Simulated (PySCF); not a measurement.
# Cyclopropane, 1,1-dimethyl- (C₅H₁₀): NMR shifts, electronic excitations and K edges in gas and solvents

Aim: compute the NMR shifts, electronic excitations and K edges of Cyclopropane, 1,1-dimethyl- (C₅H₁₀) (`CC1(C)CC1`), and see what a dielectric continuum does where one was used.

The runs use PySCF 2.14.0, with density-fitted response routines of our own; the level of theory stands in each step. All values are computed, except where a source is named. Atoms count from 0, in the outputs and in this text.

**The experiment to reproduce.**

NIST CCCBDB Release 22 (SRD 101), experimental dipoles reports, for the gas: dipole moment 0.142 D.

The results are compared with them further down.

## Step 1: The molecule as given

15 atoms, charge 0, multiplicity 1; geometry from: GFN2-xTB. The atoms were then displaced at random by about 0.01 Å, so the start is not that level's minimum.

Bonds of the start (Å): C0–C1 1.50, C1–C2 1.50, C1–C3 1.51, C3–C4 1.49, C4–C1 1.49, C0–H5 1.09, C0–H6 1.11, C0–H7 1.06, C2–H8 1.11, C2–H9 1.07, C2–H10 1.10, C3–H11 1.05, C3–H12 1.14, C4–H13 1.07, C4–H14 1.09.

## Step 2: Geometry optimisation at PBE0-D3(BJ)/def2-SVP

The job: settings as JSON, then the geometry in Å.

```
{"job": {"xc": "PBE0", "basis": "def2-SVP", "d3": "d3bj", "grid": 1, "shake": 0.01, "kind": "geom"}, "charge": 0, "multiplicity": 1}
C     -1.311210    -0.824010     0.020350
C     -0.012680    -0.074400    -0.019250
C      1.138910    -0.959640    -0.399000
C      0.041720     1.361760    -0.477600
C      0.222760     1.024300     0.964810
H     -1.557880    -1.221760    -0.962970
H     -2.129340    -0.124690     0.287720
H     -1.285810    -1.603180     0.738780
H      2.086490    -0.387440    -0.380660
H      1.004520    -1.391290    -1.369080
H      1.249340    -1.775950     0.333840
H      0.857910     1.709990    -1.043420
H     -0.954580     1.830330    -0.766140
H      1.200330     1.159220     1.390620
H     -0.565830     1.259380     1.674750
```

Run with:

```bash
OMP_NUM_THREADS=1 python probes_run.py task.json out
```

This one command runs all jobs of the session in turn.

What it wrote:

```text
step   0  E = -196.15037919  max force = 0.060623
step   1  E = -196.15631554  max force = 0.008729
step   2  E = -196.15653971  max force = 0.002021
step   3  E = -196.15655740  max force = 0.000490
step   4  E = -196.15656188  max force = 0.000232
optimisation converged
```

It took 23 s on 1 thread of Arm Neoverse V1, shared host; peak memory 0.49 GiB.

Along the way:

| step | energy from step 0 (eV) | largest force component (eV/Å) |
| --- | --- | --- |
| 0 | 0.0000 | 3.1174 |
| 1 | -0.1615 | 0.4489 |
| 2 | -0.1676 | 0.1039 |
| 3 | -0.1681 | 0.0252 |
| 4 | -0.1682 | 0.0119 |

Close pairs (by a distance rule), those that changed most:

| bond | before (Å) | after (Å) | change (Å) |
| --- | --- | --- | --- |
| C3–H12 | 1.138 | 1.094 | -0.044 |
| C0–H7 | 1.060 | 1.102 | +0.042 |
| C3–H11 | 1.052 | 1.094 | +0.041 |
| C2–H9 | 1.070 | 1.102 | +0.032 |
| C4–H13 | 1.075 | 1.094 | +0.019 |
| C0–H5 | 1.089 | 1.103 | +0.014 |
| C3–C4 | 1.492 | 1.503 | +0.011 |
| C0–C1 | 1.500 | 1.510 | +0.010 |

The next job starts from the end point, and lists it.

| at the end point | value |
| --- | --- |
| point group (found at 0.08 Å tolerance) | C2v |
| rotational constants (GHz, main isotopes) | 6.179, 5.210, 3.819 |
| dipole moment (D) | 0.16 |

## Step 3: Shielding tensors: PBE0/pcSseg-1 in acetone

The job: settings as JSON, then the geometry in Å.

```
{"job": {"kind": "nmr", "xc": "PBE0", "basis": "pcSseg-1", "solvent": "acetone", "pop": true}, "charge": 0, "multiplicity": 1}
C     -1.180921    -0.875369    -0.184125
C      0.140097    -0.144077    -0.214457
C      1.326593    -1.011373    -0.561079
C      0.144455     1.281777    -0.690551
C      0.346311     0.975841     0.767391
H     -1.409313    -1.319931    -1.166921
H     -2.009195    -0.200088     0.079001
H     -1.164123    -1.691000     0.556936
H      2.261198    -0.430258    -0.571988
H      1.204300    -1.469385    -1.556252
H      1.447312    -1.827106     0.170820
H      1.006908     1.628975    -1.266286
H     -0.805662     1.727268    -0.999642
H      1.345974     1.115794     1.189031
H     -0.466639     1.207646     1.461665
```

With the program's defaults for keys left out, this is: GIAO PBE0/pcSseg-1 NMR shielding, non-relativistic, IEF-PCM acetone.

What it wrote:

```text
coarse grid: 11632 points
cycle   1  E = -196.1891484181  dE =  4.448e-01  |g| = 3.734e-01  |ddm| = 3.199e+00
cycle   2  E = -196.1836243270  dE =  5.524e-03  |g| = 4.130e-01  |ddm| = 7.090e-01
cycle   3  E = -196.2289217904  dE = -4.530e-02  |g| = 2.893e-02  |ddm| = 3.877e-01
cycle   4  E = -196.2290305422  dE = -1.088e-04  |g| = 1.863e-02  |ddm| = 3.825e-02
cycle   5  E = -196.2291092420  dE = -7.870e-05  |g| = 1.910e-03  |ddm| = 1.496e-02
cycle   6  E = -196.2291099548  dE = -7.128e-07  |g| = 5.773e-04  |ddm| = 1.839e-03
final grid: 109760 points
cycle   7  E = -196.2603489879  dE = -3.651e-05  |g| = 8.033e-03  |ddm| = 3.299e-02
cycle   8  E = -196.2603434414  dE =  5.547e-06  |g| = 9.363e-03  |ddm| = 1.619e-02
cycle   9  E = -196.2603663245  dE = -2.288e-05  |g| = 5.279e-04  |ddm| = 8.598e-03
cycle  10  E = -196.2603663794  dE = -5.497e-08  |g| = 1.840e-04  |ddm| = 5.476e-04
cycle  11  E = -196.2603663871  dE = -7.669e-09  |g| = 2.434e-05  |ddm| = 1.485e-04
cycle  12  E = -196.2603663872  dE = -9.840e-11  |g| = 1.157e-05  |ddm| = 2.849e-05
converged SCF energy = -196.2603663872

GIAO shielding tensors (ppm)
atom      isotropic    diamagn.    paramagn.     s11        s22        s33       span
  0 C      158.028     245.400     -87.373    136.411    150.158    187.514     51.103
  1 C      173.340     251.056     -77.716    147.125    159.746    213.148     66.023
  2 C      158.077     244.817     -86.740    136.499    150.209    187.523     51.025
  3 C      169.833     253.240     -83.407    134.821    174.077    200.602     65.782
  4 C      169.780     252.136     -82.356    134.655    174.023    200.662     66.008
  5 H       29.834      29.473       0.361     25.765     27.107     36.630     10.865
  6 H       30.879      30.305       0.574     26.065     28.578     37.995     11.929
  7 H       29.843      29.716       0.128     25.784     27.115     36.630     10.846
  8 H       30.874      29.952       0.922     26.059     28.567     37.996     11.937
  9 H       29.836      29.121       0.715     25.771     27.109     36.627     10.856
 10 H       29.832      29.347       0.485     25.761     27.109     36.626     10.864
 11 H       31.002      31.738      -0.736     25.289     28.060     39.657     14.367
 12 H       30.978      31.717      -0.739     25.275     28.043     39.616     14.341
 13 H       30.986      31.679      -0.693     25.281     28.039     39.639     14.358
 14 H       30.990      31.685      -0.695     25.276     28.068     39.626     14.350
```

It took 12 s on 1 thread of Arm Neoverse V1, shared host; peak memory 0.75 GiB.

Shifts follow as δ = σ(reference) − σ, with reference shieldings (ppm) from runs at the same level and on the same kind of geometry: 1H TMS 31.24, 13C TMS 185.4. The references are single molecules in the same continuum. Atoms listed in one row are averaged.

| atoms | environment | σ (ppm) | δ (ppm) |
| --- | --- | --- | --- |
| C0, C2 | methyl carbon | 158.1 | 27.4 |
| C3, C4 | three-membered-ring carbon | 169.8 | 15.6 |
| C1 | three-membered-ring carbon | 173.3 | 12.1 |
| H5, H6, H7, H8, H9, H10 | hydrogen on a methyl carbon | 30.18 | 1.06 |
| H11, H12, H13, H14 | hydrogen on a three-membered-ring carbon | 30.99 | 0.25 |

The run also stored atomic charges by several schemes (e):

| atoms | Mulliken | IAO | Hirshfeld | ESP fit |
| --- | --- | --- | --- | --- |
| C0, C2 | -0.16 | -0.41 | -0.11 | -0.69 |
| C1 | -0.55 | 0.04 | 0.01 | 0.49 |
| C3, C4 | -0.18 | -0.30 | -0.10 | -0.39 |

Mayer bond orders: C0–C1 1.05, C1–C2 1.05, C1–C3 0.93, C3–C4 0.96, C4–C1 0.93.

Ring of atoms C1, C3, C4: NICS(0) -45.0, NICS(1) -8.4, NICS(1)zz -22.4 ppm (means of both faces).

In rings of three or four atoms NICS is ruled by the nearby σ bonds, so it says little on aromaticity.

## Step 4: Nuclear shieldings: PBE0/pcSseg-1 in cyclohexane

The job, as its differences from that of step 3:

```diff
@@ -1,2 +1,2 @@
-{"job": {"kind": "nmr", "xc": "PBE0", "basis": "pcSseg-1", "solvent": "acetone", "pop": true}, "charge": 0, "multiplicity": 1}
+{"job": {"kind": "nmr", "xc": "PBE0", "basis": "pcSseg-1", "solvent": "cyclohexane", "pop": false}, "charge": 0, "multiplicity": 1}
 C     -1.180921    -0.875369    -0.184125
```

With the program's defaults for keys left out, this is: GIAO PBE0/pcSseg-1 NMR shielding, non-relativistic, IEF-PCM cyclohexane.

What it wrote:

```text
coarse grid: 11632 points
cycle   1  E = -196.1870360447  dE =  4.467e-01  |g| = 3.778e-01  |ddm| = 3.199e+00
cycle   2  E = -196.1796261707  dE =  7.410e-03  |g| = 4.258e-01  |ddm| = 7.330e-01
cycle   3  E = -196.2278175490  dE = -4.819e-02  |g| = 3.221e-02  |ddm| = 4.088e-01
cycle   4  E = -196.2279620232  dE = -1.445e-04  |g| = 1.962e-02  |ddm| = 4.246e-02
cycle   5  E = -196.2280491304  dE = -8.711e-05  |g| = 2.137e-03  |ddm| = 1.613e-02
cycle   6  E = -196.2280499888  dE = -8.584e-07  |g| = 7.586e-04  |ddm| = 2.339e-03
final grid: 109760 points
cycle   7  E = -196.2593012663  dE = -3.622e-05  |g| = 8.128e-03  |ddm| = 3.305e-02
cycle   8  E = -196.2592947658  dE =  6.501e-06  |g| = 9.630e-03  |ddm| = 1.653e-02
cycle   9  E = -196.2593189309  dE = -2.417e-05  |g| = 5.732e-04  |ddm| = 9.024e-03
cycle  10  E = -196.2593189968  dE = -6.590e-08  |g| = 1.886e-04  |ddm| = 6.133e-04
cycle  11  E = -196.2593190047  dE = -7.964e-09  |g| = 2.937e-05  |ddm| = 1.564e-04
cycle  12  E = -196.2593190049  dE = -1.474e-10  |g| = 1.377e-05  |ddm| = 3.697e-05
converged SCF energy = -196.2593190049

GIAO shielding tensors (ppm)
atom      isotropic    diamagn.    paramagn.     s11        s22        s33       span
  0 C      157.536     245.153     -87.618    135.855    149.747    187.005     51.150
  1 C      173.300     251.226     -77.926    147.257    159.775    212.868     65.611
  2 C      157.584     244.574     -86.989    135.941    149.798    187.014     51.073
  3 C      169.137     252.933     -83.796    133.875    173.594    199.942     66.067
  4 C      169.078     251.786     -82.707    133.701    173.537    199.997     66.296
  5 H       29.843      29.458       0.385     25.799     27.120     36.608     10.809
  6 H       30.947      30.347       0.600     26.176     28.637     38.027     11.850
  7 H       29.852      29.700       0.152     25.819     27.129     36.609     10.790
  8 H       30.941      29.998       0.943     26.169     28.626     38.028     11.859
  9 H       29.845      29.107       0.739     25.807     27.123     36.606     10.799
 10 H       29.841      29.332       0.509     25.796     27.122     36.604     10.808
 11 H       31.034      31.750      -0.715     25.342     28.152     39.609     14.267
 12 H       31.010      31.721      -0.712     25.327     28.134     39.568     14.241
 13 H       31.018      31.681      -0.664     25.333     28.130     39.590     14.258
 14 H       31.022      31.680      -0.659     25.328     28.159     39.578     14.250
```

It took 11 s on 1 thread of Arm Neoverse V1, shared host; peak memory 0.76 GiB.

This run: δ C0 27.3, C3 15.7, C1 11.5, H5 1.05, H11 0.24 ppm (means over like atoms).

## Step 5: TDDFT and polarisability: wB97X-D/def2-SVPD

The job, as its differences from that of step 4:

```diff
@@ -1,2 +1,2 @@
-{"job": {"kind": "nmr", "xc": "PBE0", "basis": "pcSseg-1", "solvent": "cyclohexane", "pop": false}, "charge": 0, "multiplicity": 1}
+{"job": {"kind": "uv", "xc": "wB97X-D", "basis": "def2-SVPD", "dynamic": true, "nstates": 6, "ntriplets": 0}, "charge": 0, "multiplicity": 1}
 C     -1.180921    -0.875369    -0.184125
```

Method: TDDFT wB97X-D/def2-SVPD, vertical, gas phase, core orbitals frozen in the response.

What it wrote:

```text
coarse grid: 11632 points
cycle   1  E = -196.2833557493  dE =  6.259e-01  |g| = 2.360e-01  |ddm| = 6.486e+00
cycle   2  E = -196.2954256517  dE = -1.207e-02  |g| = 1.459e-01  |ddm| = 7.877e-01
cycle   3  E = -196.3008110337  dE = -5.385e-03  |g| = 2.534e-02  |ddm| = 3.612e-01
cycle   4  E = -196.3009823936  dE = -1.714e-04  |g| = 9.598e-03  |ddm| = 7.527e-02
cycle   5  E = -196.3010039452  dE = -2.155e-05  |g| = 1.412e-03  |ddm| = 1.916e-02
cycle   6  E = -196.3010044939  dE = -5.487e-07  |g| = 2.892e-04  |ddm| = 5.932e-03
final grid: 109760 points
cycle   7  E = -196.3345354339  dE = -9.387e-05  |g| = 3.305e-03  |ddm| = 2.577e-01
cycle   8  E = -196.3345378599  dE = -2.426e-06  |g| = 2.294e-03  |ddm| = 2.628e-02
cycle   9  E = -196.3345391131  dE = -1.253e-06  |g| = 4.054e-04  |ddm| = 5.966e-03
cycle  10  E = -196.3345391688  dE = -5.566e-08  |g| = 1.327e-04  |ddm| = 2.393e-03
cycle  11  E = -196.3345391732  dE = -4.403e-09  |g| = 3.021e-05  |ddm| = 3.274e-04
cycle  12  E = -196.3345391735  dE = -2.876e-10  |g| = 7.274e-06  |ddm| = 1.418e-04
converged SCF energy = -196.3345391735

Static polarisability (au): isotropic 59.994, principal 56.990 59.332 63.660

Singlet excitations
state   eV       nm        f      main configurations
  1   7.8023    158.9   0.04109   H->L 0.95
  2   8.2857    149.6   0.02498   H-1->L 0.81
  3   8.6241    143.8   0.00057   H->L+1 0.87
  4   8.6747    142.9   0.00000   H->L+2 0.75, H->L+4 0.22
  5   8.7709    141.4   0.00050   H->L+3 0.91
  6   9.0643    136.8   0.09249   H-1->L+1 0.91
```

Run time: 23 s. Hardware: 1 thread of Arm Neoverse V1, shared host; peak memory 0.78 GiB.

Frontier orbitals and where they lie:

| orbital | eV | atoms |
| --- | --- | --- |
| HOMO−3 | -11.84 | C4 22 %, C3 22 %, H14 9 % |
| HOMO−2 | -11.48 | C1 24 %, C0 23 %, C2 22 % |
| HOMO−1 | -10.04 | C3 30 %, C4 30 %, C1 14 % |
| HOMO | -9.49 | C1 30 %, C4 18 %, C3 18 % |
| LUMO | 2.40 | C2 15 %, C0 15 %, C4 10 % |
| LUMO+1 | 3.21 | C3 16 %, C4 16 %, H14 12 % |
| LUMO+2 | 3.31 | C2 16 %, C0 16 %, H8 12 % |

With each of the 6 states as a Gaussian band of 0.4 eV half-width at 1/e, the curve within the window shown has maxima at 156 nm (ε 2,000), 136 nm (ε 3,800) L/(mol cm). Beyond the last state computed it falls off for lack of states. The curve at chosen wavelengths:

```csv
nm,ε (L/mol/cm)
132,2137
134,3199
135,3571
137,3762
138,3579
140,2861
141,2447
143,1765
144,1547
146,1363
148,1411
149,1480
151,1648
152,1734
154,1883
155,1936
157,1964
159,1860
160,1756
162,1467
163,1296
165,946
166,782
168,501
169,389
171,221
```

Ground-state properties from the same run:

| property | computed | measured |
| --- | --- | --- |
| dipole moment (D) | 0.12 | 0.14 |
| polarisability (Å³) | 8.89 | – |
| HOMO–LUMO gap (eV) | 11.88 | – |
| −ε(HOMO) (eV) | 9.49 | – |
| C6 with itself (au) | 1585 | – |

Measured: gas; NIST CCCBDB Release 22 (SRD 101), experimental dipoles.

(Continued in part 2 of 2.)
